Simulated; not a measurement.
# CH2Al (quartet): one geometry, many settings at scale of all distances = 1.141, part 2 of 2

Gaussian basis; the settings change from run to run. The steps go on from the part before.

### Step 9. MRCISD+Q(relaxed)(5,4)/6-31G

The input, in.yaml:

```yaml
crystal:
  periodic: [false, false, false]
  atoms:
    - {symbol: Al, position_ang: [0.000000, 0.000000, 0.793038]}
    - {symbol: C, position_ang: [0.000000, 0.000000, -1.429404]}
    - {symbol: H, position_ang: [0.000000, 1.045502, -2.097973]}
    - {symbol: H, position_ang: [0.000000, -1.045502, -2.097972]}
basis:
  gaussian: {orbitals: 6-31G}
magnetization: {spin_polarized: false, initial_magnetization: 3}
correlation: {method: fic_mrcisd_q_relaxed, electrons: all, active_space: {window: {electrons: 5, orbitals: 4}, states: [{multiplicity: 4, weights: [0.5, 0.5, 1, 1]}], root: 0}}
```

Launch:

```
$ dft run in.yaml --threads 1 --pin off --events-out ev --progress --plain --max-ram 2393MiB
```

The log of the run:

```text
Functional definition: HF
  name "HF"
  cite "Fock, Z. Phys. 61, 126 (1930) doi:10.1007/BF01340294"
  parent pbe
  exchange = exact_x
  correlation = 0
570 factors; integrals over basis functions are off by at most 8.7e-8 eV
mean field evaluation 1: about -7638.7178 eV, gradient 8.2e0 eV
mean field evaluation 2: about -7638.7184 eV, gradient 8.2e0 eV
mean field evaluation 4: about -7639.5024 eV, gradient 1.3e0 eV
mean field evaluation 8: about -7639.6101 eV, gradient 2.1e-1 eV
mean field evaluation 16: about -7639.3116 eV, gradient 2.6e-1 eV
mean field evaluation 32: about -7639.4535 eV, gradient 1.0e0 eV
mean field -7639.61051611 eV, -280.7505081531 hartree, gradient 2.0e-6 eV, S^2 3.750000; 6 other end points of the search recorded, 0 dependent functions left out
reference -7639.61051611 eV, -280.7505081531 hartree; 12, 9 occupied and 14, 17 virtual orbitals, 570 factors
state -7639.39378116 eV, -280.7425432906 hartree
state -7635.08892944 eV, -280.5843429076 hartree
state -7634.49936387 eV, -280.5626767725 hartree
state -7632.29463323 eV, -280.4816544160 hartree
contracted CI cycle   1: correlation 0.00000000 eV, 0.0000000000 hartree, residual 1.40e1 eV
contracted CI cycle   2: correlation -3.21720279 eV, -0.1182300218 hartree, residual 3.01e0 eV
contracted CI cycle   3: correlation -3.44291438 eV, -0.1265247696 hartree, residual 8.55e-1 eV
contracted CI cycle   4: correlation -3.46069177 eV, -0.1271780768 hartree, residual 2.34e-1 eV
contracted CI cycle   5: correlation -3.46207084 eV, -0.1272287568 hartree, residual 8.27e-2 eV
contracted CI cycle   6: correlation -3.46229057 eV, -0.1272368315 hartree, residual 3.18e-2 eV
contracted CI cycle   7: correlation -3.46231144 eV, -0.1272375987 hartree, residual 9.55e-3 eV
contracted CI cycle   8: correlation -3.46231410 eV, -0.1272376962 hartree, residual 3.46e-3 eV
contracted CI cycle   9: correlation -3.46231442 eV, -0.1272377082 hartree, residual 1.38e-3 eV
state -7639.39378116 eV, -280.7425432906 hartree; corrected -7643.18766360 eV, -280.8819658987 hartree
contracted CI cycle   1: correlation 0.00000000 eV, 0.0000000000 hartree, residual 1.39e1 eV
contracted CI cycle   2: correlation -3.56337181 eV, -0.1309514986 hartree, residual 3.27e0 eV
contracted CI cycle   3: correlation -3.91458348 eV, -0.1438582895 hartree, residual 1.31e0 eV
contracted CI cycle   4: correlation -3.86472865 eV, -0.1420261582 hartree, residual 2.06e0 eV
contracted CI cycle   5: correlation -3.90485829 eV, -0.1435008954 hartree, residual 1.01e0 eV
contracted CI cycle   6: correlation -3.93087619 eV, -0.1444570356 hartree, residual 4.00e-1 eV
contracted CI cycle   7: correlation -3.93046714 eV, -0.1444420033 hartree, residual 4.65e-1 eV
contracted CI cycle   8: correlation -3.93081900 eV, -0.1444549339 hartree, residual 3.56e-1 eV
contracted CI cycle   9: correlation -3.93300274 eV, -0.1445351849 hartree, residual 1.11e-1 eV
contracted CI cycle  10: correlation -3.93334949 eV, -0.1445479276 hartree, residual 8.55e-2 eV
contracted CI cycle  11: correlation -3.93329566 eV, -0.1445459495 hartree, residual 7.03e-2 eV
contracted CI cycle  12: correlation -3.93343928 eV, -0.1445512274 hartree, residual 4.30e-2 eV
contracted CI cycle  13: correlation -3.93349441 eV, -0.1445532534 hartree, residual 1.61e-2 eV
contracted CI cycle  14: correlation -3.93346781 eV, -0.1445522757 hartree, residual 1.93e-1 eV
contracted CI cycle  15: correlation -3.93346917 eV, -0.1445523257 hartree, residual 2.07e-1 eV
contracted CI cycle  16: correlation -3.93350626 eV, -0.1445536888 hartree, residual 8.90e-3 eV
contracted CI cycle  17: correlation -3.93350839 eV, -0.1445537673 hartree, residual 4.86e-3 eV
contracted CI cycle  18: correlation -3.93350852 eV, -0.1445537720 hartree, residual 2.62e-3 eV
contracted CI cycle  19: correlation -3.93350850 eV, -0.1445537713 hartree, residual 2.57e-3 eV
contracted CI cycle  20: correlation -3.93350865 eV, -0.1445537767 hartree, residual 7.77e-4 eV
state -7635.08892944 eV, -280.5843429076 hartree; corrected -7639.76488406 eV, -280.7561810707 hartree
contracted CI cycle   1: correlation 0.00000000 eV, 0.0000000000 hartree, residual 1.43e1 eV
contracted CI cycle   2: correlation -3.53601556 eV, -0.1299461750 hartree, residual 3.44e0 eV
contracted CI cycle   3: correlation -3.89802748 eV, -0.1432498677 hartree, residual 1.28e0 eV
contracted CI cycle   4: correlation -3.96368912 eV, -0.1456628883 hartree, residual 6.32e-1 eV
contracted CI cycle   5: correlation -3.97630262 eV, -0.1461264259 hartree, residual 3.25e-1 eV
contracted CI cycle   6: correlation -3.97858935 eV, -0.1462104617 hartree, residual 1.25e-1 eV
contracted CI cycle   7: correlation -3.97903062 eV, -0.1462266782 hartree, residual 4.72e-2 eV
contracted CI cycle   8: correlation -3.97909585 eV, -0.1462290754 hartree, residual 2.03e-2 eV
contracted CI cycle   9: correlation -3.97910579 eV, -0.1462294407 hartree, residual 7.40e-3 eV
contracted CI cycle  10: correlation -3.97910727 eV, -0.1462294949 hartree, residual 2.95e-3 eV
contracted CI cycle  11: correlation -3.97910748 eV, -0.1462295028 hartree, residual 1.17e-3 eV
contracted CI cycle  12: correlation -3.97910751 eV, -0.1462295040 hartree, residual 4.48e-4 eV
state -7634.49936387 eV, -280.5626767725 hartree; corrected -7639.64108494 eV, -280.7516315370 hartree
contracted CI cycle   1: correlation 0.00000000 eV, 0.0000000000 hartree, residual 1.32e1 eV
contracted CI cycle   2: correlation -3.34959605 eV, -0.1230953842 hartree, residual 2.97e0 eV
contracted CI cycle   3: correlation -3.84218907 eV, -0.1411978439 hartree, residual 2.50e0 eV
contracted CI cycle   4: correlation -2.91165066 eV, -0.1070011881 hartree, residual 3.71e0 eV
contracted CI cycle   5: correlation -3.28007026 eV, -0.1205403587 hartree, residual 1.01e0 eV
contracted CI cycle   6: correlation -3.31789668 eV, -0.1219304541 hartree, residual 5.12e-1 eV
contracted CI cycle   7: correlation -3.33413914 eV, -0.1225273533 hartree, residual 4.09e-1 eV
contracted CI cycle   8: correlation -3.34883811 eV, -0.1230675307 hartree, residual 5.15e-1 eV
contracted CI cycle   9: correlation -3.31761090 eV, -0.1219199517 hartree, residual 8.93e-1 eV
contracted CI cycle  10: correlation -3.33719935 eV, -0.1226398139 hartree, residual 2.65e-1 eV
contracted CI cycle  11: correlation -3.34020148 eV, -0.1227501403 hartree, residual 1.39e-1 eV
contracted CI cycle  12: correlation -3.34116152 eV, -0.1227854212 hartree, residual 8.64e-2 eV
contracted CI cycle  13: correlation -3.34157482 eV, -0.1228006095 hartree, residual 6.66e-2 eV
contracted CI cycle  14: correlation -3.34002233 eV, -0.1227435567 hartree, residual 3.52e-1 eV
contracted CI cycle  15: correlation -3.34131106 eV, -0.1227909166 hartree, residual 4.91e-2 eV
contracted CI cycle  16: correlation -3.34139992 eV, -0.1227941821 hartree, residual 2.35e-2 eV
contracted CI cycle  17: correlation -3.34141728 eV, -0.1227948200 hartree, residual 1.07e-2 eV
contracted CI cycle  18: correlation -3.34142419 eV, -0.1227950741 hartree, residual 9.56e-3 eV
contracted CI cycle  19: correlation -3.34138846 eV, -0.1227937611 hartree, residual 6.50e-2 eV
contracted CI cycle  20: correlation -3.34141953 eV, -0.1227949028 hartree, residual 7.69e-3 eV
contracted CI cycle  21: correlation -3.34142119 eV, -0.1227949638 hartree, residual 3.09e-3 eV
contracted CI cycle  22: correlation -3.34142153 eV, -0.1227949762 hartree, residual 1.53e-3 eV
contracted CI cycle  23: correlation -3.34142165 eV, -0.1227949808 hartree, residual 1.40e-3 eV
contracted CI cycle  24: correlation -3.34142113 eV, -0.1227949615 hartree, residual 7.64e-3 eV
contracted CI cycle  25: correlation -3.34142156 eV, -0.1227949774 hartree, residual 9.86e-4 eV
contracted CI cycle  26: correlation -3.34142159 eV, -0.1227949786 hartree, residual 5.49e-4 eV
contracted CI cycle  27: correlation -3.34142160 eV, -0.1227949790 hartree, residual 3.31e-4 eV
contracted CI cycle  28: correlation -3.34142161 eV, -0.1227949791 hartree, residual 2.31e-4 eV
contracted CI cycle  29: correlation -3.34142164 eV, -0.1227949805 hartree, residual 5.14e-3 eV
contracted CI cycle  30: correlation -3.34142160 eV, -0.1227949790 hartree, residual 2.12e-4 eV
contracted CI cycle  31: correlation -3.34142160 eV, -0.1227949791 hartree, residual 8.47e-5 eV
contracted CI cycle  32: correlation -3.34142160 eV, -0.1227949791 hartree, residual 3.67e-5 eV
state -7632.29463323 eV, -280.4816544160 hartree; corrected -7636.29134364 eV, -280.6285308147 hartree
Total energy: -7643.18766360 eV, -280.8819658987 hartree
```

Wall time 1.9 s (1 thread of Intel Xeon 6975P-C, shared host).

From the report: 2 determinants; active occupations (of the averaged states) 1.33, 1.33, 1.17, 1.17.

### Step 10. CCSD on ROHF/6-31G*

The input, in.yaml:

```yaml
crystal:
  periodic: [false, false, false]
  atoms:
    - {symbol: Al, position_ang: [0.000000, 0.000000, 0.793038]}
    - {symbol: C, position_ang: [0.000000, 0.000000, -1.429404]}
    - {symbol: H, position_ang: [0.000000, 1.045502, -2.097973]}
    - {symbol: H, position_ang: [0.000000, -1.045502, -2.097972]}
basis:
  gaussian: {orbitals: "6-31G*"}
magnetization: {spin_polarized: false, initial_magnetization: 3}
correlation: {method: ccsd, electrons: outside_noble_gas}
```

Same command.

The log of the run, cut to the lines that bear on the results:

```text
Functional definition: HF
  name "HF"
  cite "Fock, Z. Phys. 61, 126 (1930) doi:10.1007/BF01340294"
  parent pbe
[...]
371 factors; integrals over basis functions are off by at most 8.5e-4 eV
[...]
mean field -7640.04109701 eV, -280.7663317094 hartree, gradient 2.1e-6 eV, S^2 3.750000; 7 other end points of the search recorded, 0 dependent functions left out
[...]
determinant -7640.04109701 eV, -280.7663317094 hartree, with singles and doubles -7644.63753824 eV, -280.9352478089 hartree
determinant -7639.72200145 eV, -280.7546051637 hartree, with singles and doubles -7644.27716805 eV, -280.9220044489 hartree
determinant -7637.31702690 eV, -280.6662239791 hartree, with singles and doubles -7642.05486415 eV, -280.8403362868 hartree
determinant -7640.04109701 eV, -280.7663317094 hartree, with singles and doubles -7644.63791493 eV, -280.9352616520 hartree
determinant -7639.72200145 eV, -280.7546051637 hartree, with singles and doubles -7644.27703510 eV, -280.9219995630 hartree
6 core orbitals not correlated: weight in the atoms' cores, before any rotation towards them, 1.000 or more for the frozen orbitals, at most 0.000 for the correlated occupied ones
reference -7640.04109701 eV, -280.7663317094 hartree; 6, 3 occupied and 26, 29 virtual orbitals, 371 factors
second order -3.74844784 eV of doubles, -0.09426167 eV of singles
cycle   1  -4.59681899 eV  change   -1.1e-6 eV  update   1.3e-6
Total energy: -7644.63791601 eV, -280.9352616915 hartree
```

Run time: 1.1 s. Hardware: 1 thread of Intel Xeon 6975P-C, shared host.

From the report: correlation -4.5968 eV; T1 0.039; largest double amplitude 0.06.

### Step 11. All runs side by side

Where basis and cores are those of an earlier FCI/6-31G run (-7643.0996 eV), and the state is the same kind, the miss against it is given. † marks a result that the program doubts.

| level | correlated | functions | energy (eV) | from FCI (meV) | time |
| --- | --- | --- | --- | --- | --- |
| MRCISD+Q(3,4)/6-31G (beside a point charge) † | outside noble gas | 26 | -7643.0225 |  | 0.51 s |
| NEVPT4(SD)(5,4)/6-31G † | valence | 26 | -7642.8617 |  | 0.63 s |
| MRCISD+Q(relaxed)(5,4)/6-31G (beside a point charge, relativity set) † | outside noble gas | 26 | -7654.2875 |  | 0.48 s |
| CCSD(T) on ROHF/6-31G | all | 26 | -7643.1927 |  | 3.4 s |
| NEVPT4(SD)(9,8)/STO-3G | outside noble gas | 16 | -7548.0538 |  | 4.1 s |
| CCSD/6-31G* (on PBE orbitals) | all | 38 | -7644.9726 |  | 2 s |
| CCSD on UHF/6-31G | outside noble gas | 26 | -7642.9944 | 105.2 | 0.78 s |
| MRCISD+Q(relaxed)(5,4)/6-31G (lowest root of an average) | all | 26 | -7643.1877 |  | 1.9 s |
| CCSD on ROHF/6-31G* | outside noble gas | 38 | -7644.6379 |  | 1.1 s |

### Step 12. What came out

What follows sums up all 2 parts.

| quantity | value |
| --- | --- |
| runs | 9 |
| quickest | MRCISD+Q(relaxed)(5,4)/6-31G (beside a point charge, relativity set) †, 0.48 s |
| slowest | NEVPT4(SD)(9,8)/STO-3G, 4.1 s |

**Reading.** Total energies in different bases, with other cores or another treatment of relativity can't be set against each other. NEVPT4(SD)(9,8)/STO-3G took 9 times as long as MRCISD+Q(relaxed)(5,4)/6-31G (beside a point charge, relativity set) †; the jobs differ in more than the method.
